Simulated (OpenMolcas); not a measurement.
**ClF (chlorine monofluoride): a chain of runs**

Aim: the energy (HF/ANO-R1), then the vertical excitations (CIS(14,26)/ANO-R1) of ClF (chlorine monofluoride). 

The results are computed with OpenMolcas 26.06.

**The experiment to reproduce.**

From NIST CCCBDB, for the gas: dipole moment 0.88 D.

The results are compared with them further down.

## Step 1: The system as given

ClF: 2 atoms, total charge 0, spin state singlet. As SMILES, `FCl`. Geometry: relaxed at PBE0-D4/def2-TZVP.

Bond lengths: F1–Cl2 1.620 Å.

## Step 2: The energy at HF/ANO-R1 (sfX2C) (run 1)

The input, step1.input:

```
* ClF Hartree-Fock

&GATEWAY
  Coord
  2
  angstrom
  F        0.000000       0.000000       0.031290
  Cl       0.000000       0.000000       1.650960
  Basis=ANO-R1
  Group=NoSym

&SEWARD

&SCF
  PrOrbitals=0
```

On the command line:

```console
$ export MOLCAS_MEM=1860
$ pymolcas step1.input > step1.log
```

What it wrote:

```text
--- Start Module: gateway ---
[...]
--- Stop Module: gateway /rc=_RC_ALL_IS_WELL_ ---
--- Start Module: seward ---
[...]
      Basis functions           32
--- Stop Module: seward /rc=_RC_ALL_IS_WELL_ ---
--- Start Module: scf ---
[...]
       Convergence after  10 Iterations
[...]
::    Total SCF energy                               -560.3940019664
[...]
      Total spin, S                                     0.0000000000
[...]
      Total electronic charge=   26.000000
      Total            charge=   -0.000000
[...]
      Dipole Moment (debye):
      Origin of the operator (angstrom)=    0.0000    0.0000    1.0808
                   X=  1.6445E-13               Y= -9.9449E-15               Z=  1.2667E+00           Total=  1.2667E+00
      Quadrupole Moment (debye*angstrom):
[...]
--- Stop Module: scf /rc=_RC_ALL_IS_WELL_ ---
[...]
```

It took 1.6 s on 1 thread of Intel Xeon 6975P-C (Granite Rapids), shared host; peak memory 0.38 GiB.

## Step 3: The vertical excitations at CIS(14,26)/ANO-R1 (sfX2C) (run 2)

The input, step2.input:

```
&GATEWAY
Coord
2
angstrom
F        0.000000       0.000000       0.031290
Cl       0.000000       0.000000       1.650960
Basis=ANO-R1
Group=NoSym
&SEWARD
&RASSCF
FileOrb=$CurrDir/step1.ScfOrb
Spin=1
Nactel=14 1 1
Inactive=6
Ras1=7
Ras2=0
Ras3=19
CIRoot=8 8 1
OrbListing=NoCore
OrbAppear=Compact
CIOnly
&RASSI
NrOfJobIphs=1 all
```

On the command line:

```console
$ export MOLCAS_MEM=1860
$ pymolcas step2.input > step2.log
```

What it wrote:

```text
--- Start Module: gateway ---
[...]
--- Stop Module: gateway /rc=_RC_ALL_IS_WELL_ ---
[...]
      Basis functions           32
[...]
--- Start Module: rasscf ---
[...]
      Number of active orbitals                 26
[...]
      Spin quantum number                      0.0
[...]
      Active orbitals                           26
[...]
      Number of CSFs                           134
[...]
      Number of root(s) required                 8
[...]
      printout of CI-coefficients larger than  0.05 for root  1
      energy=    -560.394002
      conf/sym  11111111111111111111111111     Coeff  Weight
             1  22222220000000000000000000   1.00000 1.00000
[...]
      Natural orbitals and occupation numbers for root  1
      sym 1:   2.000000   2.000000   2.000000   2.000000   2.000000   2.000000   2.000000  -0.000000  -0.000000  -0.000000
              -0.000000  -0.000000   0.000000   0.000000  -0.000000  -0.000000  -0.000000   0.000000  -0.000000  -0.000000
              -0.000000   0.000000   0.000000  -0.000000  -0.000000  -0.000000
      Natural orbitals and occupation numbers for root  2
      sym 1:   1.999998   1.999963   1.999949   1.995586   1.999226   1.006633   1.998646   0.993367   0.000000  -0.000000
               0.000774  -0.000000   0.001354  -0.000000  -0.000000  -0.000000   0.000000   0.004414   0.000002  -0.000000
               0.000000   0.000000   0.000051   0.000037  -0.000000   0.000000
[...]
      Natural orbitals and occupation numbers for root  5
      sym 1:   1.999994   1.999980   1.011380   1.999940   1.999830   1.998313   1.990563   0.988620  -0.000000   0.000000
               0.000170  -0.000000  -0.000000   0.001687  -0.000000  -0.000000   0.009437  -0.000000  -0.000000   0.000020
              -0.000000   0.000060   0.000000   0.000006   0.000000   0.000000
      Natural orbitals and occupation numbers for root  6
      sym 1:   1.999993   1.999481   1.996822   1.999990   1.999996   1.003723   1.999995   0.000000   0.996277   0.003178
              -0.000000  -0.000000   0.000010   0.000000   0.000000   0.000519  -0.000000  -0.000000  -0.000000   0.000007
              -0.000000  -0.000000   0.000005   0.000004  -0.000000  -0.000000
      Natural orbitals and occupation numbers for root  7
      sym 1:   1.999993   1.999481   1.999990   1.996822   1.999996   1.999995   1.003723  -0.000000   0.996277   0.003178
               0.000000  -0.000000   0.000010  -0.000000   0.000519  -0.000000  -0.000000  -0.000000   0.000007  -0.000000
              -0.000000  -0.000000   0.000005   0.000000   0.000004   0.000000
      Natural orbitals and occupation numbers for root  8
      sym 1:   1.999768   1.992793   1.997432   1.997432   1.076077   1.968249   1.968249   0.923923   0.007207   0.000232
              -0.000000  -0.000000   0.000000   0.000000   0.031751   0.031751  -0.000000  -0.000000   0.002568   0.002568
              -0.000000   0.000000   0.000000  -0.000000  -0.000000  -0.000000
[...]
::    RASSCF root number  1 Total energy:   -560.39400197
::    RASSCF root number  2 Total energy:   -560.21121853
[...]
      Total electronic charge=   26.000000
      Total            charge=   -0.000000
[...]
      Dipole Moment (debye):
      Origin of the operator (angstrom)=    0.0000    0.0000    1.0808
                   X=  1.8113E-13               Y=  2.7875E-14               Z= -1.1152E+00           Total=  1.1152E+00
      Quadrupole Moment (debye*angstrom):
[...]
--- Stop Module: rasscf /rc=_RC_ALL_IS_WELL_ ---
[...]
--- Start Module: rassi ---
[...]
::    RASSI State    5     Total energy:    -560.02369161648483
::    RASSI State    6     Total energy:    -560.00654842713072
::    RASSI State    7     Total energy:    -560.00654842713072
::    RASSI State    8     Total energy:    -559.91635770926598
[...]
  SPIN-FREE ENERGIES:
  (Shifted by EMIN (a.u.) =       -560.3940019664)
 SF State       Relative EMIN(au)   Rel lowest level(eV)    D:o, cm**(-1)      Abs_M
     1             0.0000000000        0.0000000000              0.0000         0.0
     2             0.1827834331        4.9737905966          40116.3266         1.0
     3             0.1827834331        4.9737905966          40116.3266         1.0
     4             0.3703103499       10.0766579634          81273.7275         1.0
     5             0.3703103499       10.0766579634          81273.7275         1.0
     6             0.3874535393       10.5431479104          85036.2227         1.0
     7             0.3874535393       10.5431479104          85036.2227         1.0
     8             0.4776442572       12.9973623700         104830.7973         0.0
[...]
--- Stop Module: rassi /rc=_RC_ALL_IS_WELL_ ---
[...]
```

Run time: 44 s. Hardware: 1 thread of Intel Xeon 6975P-C (Granite Rapids), shared host; peak memory 0.37 GiB.

The roots found:

```
excited state  energy (eV)  strength
            1        4.974    0.0005
            2        4.974    0.0005
            3       10.077    0.0060
            4       10.077    0.0060
            5       10.543    0.1289
            6       10.543    0.1289
            7       12.997    0.8136
```

## Step 4: Outcome

| quantity | value |
| --- | --- |
| run 1, HF/ANO-R1: total energy | -560.39400 Eh |
| run 1, HF/ANO-R1: dipole moment | 1.27 D |
| run 1, HF/ANO-R1: HOMO energy | -13.16 eV |
| run 1, HF/ANO-R1: LUMO energy | 2.16 eV |
| run 1, HF/ANO-R1: HOMO–LUMO gap | 15.32 eV |
| run 2, CIS(14,26)/ANO-R1: ground-state or mean-field energy | -560.39400 Eh |
| run 2, CIS(14,26)/ANO-R1: dipole moment (CI density) | 1.27 D |
| run 2, CIS(14,26)/ANO-R1: lowest excitation energy within this active space | 4.97 eV |

The brightest of the 7 transitions from the ground state lies at 13.00 eV (95 nm, f = 0.814); the lowest, at 4.97 eV, has f = 0.001. At CIS(14,26)/ANO-R1: The measured dipole moment is 0.88 D (NIST CCCBDB); the computed value is 0.39 D (44 %) too high.
